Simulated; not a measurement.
# 2H WS₂

Computed with revPBE (PAW).

Run with plane-wave cutoff 520 eV, 12×12×4 k mesh (along the axes of the cell as run), Fermi–Dirac smearing 0.01 eV, no spin polarisation, scalar-relativistic PAW data made under PBE.

Cell: relaxed at this level.

```json
{
  "volume_per_atom": "26.26 Å³/atom",
  "lattice_parameter_a": "3.204 Å",
  "lattice_parameter_c": "17.718 Å",
  "band_gap": "1.71 eV",
  "smallest_direct_gap_on_the_k_points_sampled": "1.76 eV",
  "direct gap at Γ": "2.78 eV"
}
```

Measured, for comparison: band gap 1.35 eV (room temperature, not corrected to a static lattice, bulk 2H; as tabulated in Bastos et al. (2019), arXiv:1903.08112); lattice constant a 3.153 Å, lattice parameter c 12.323 Å (300 K, not corrected to a static lattice; as tabulated in arXiv:1605.07067). Computed (rounded) less measured: lattice constant a +1.6 %, lattice parameter c +43.8 %.

Note: revPBE has no dispersion term and hardly binds the layers here. The energy is almost flat in the layer spacing, so c and the volume only show where the relaxation stopped, not a well-defined equilibrium. The gaps are those of these widely spaced layers, not of bulk WS₂ at its measured spacing.

Spin–orbit coupling is not included.

Static lattice: no zero-point or thermal effects.

The program is a quantum-chemistry and plane-wave code.
